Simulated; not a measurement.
According to plane-wave PAW PBEsol, Ni in the fcc (Cu type) structure (Fm-3m) relaxes to a = 3.463 Å. Ni has 12 nearest neighbours from 2.45 Å (cuboctahedral).

Electronic character: metallic (no gap). The magnetic state found is ferromagnetic.

An equation-of-state fit gives a bulk modulus of 231 GPa. The relaxed-ion elastic constants in GPa are C11 = 319, C12 = 186, C44 = 152. The elastic constants imply a Debye temperature near 519 K.

Measured, for comparison: a (Å) 3.508 [static lattice; 0 K; as given in Daniel Mejia-Rodriguez, S. B. Trickey, Physical review. B. (2018), arXiv:1807.09216] against 3.463; B₀ (GPa) 192 [static lattice; 0 K; as given in Daniel Mejia-Rodriguez, S. B. Trickey, Physical review. B. (2018), arXiv:1807.09216] against 231; C11 (GPa) 261 [0 K or low temperature; 0 K; as given in Changle Li, Song Lu, Levente Vitos, Scripta Materialia (2021), arXiv:2102.01972] against 319. The calculation is for a static lattice.

Symmetry was held in the PBEsol relaxation. Magnetic state: ferromagnetic, chosen from 3 collinear starts compared on coarse meshes (ties went to the first, and starts can fall back to one state), not a proven ground state. Textbook magnetic order: ferromagnetic. As this level gives no gap, shear constants depend on the k-mesh and smearing (Fermi–Dirac, 0.1 eV here). On the denser mesh and wider smearing of the elastic run this cell carries a stress of 0.3 GPa.

Potentials: the later of the program's two PAW sets.
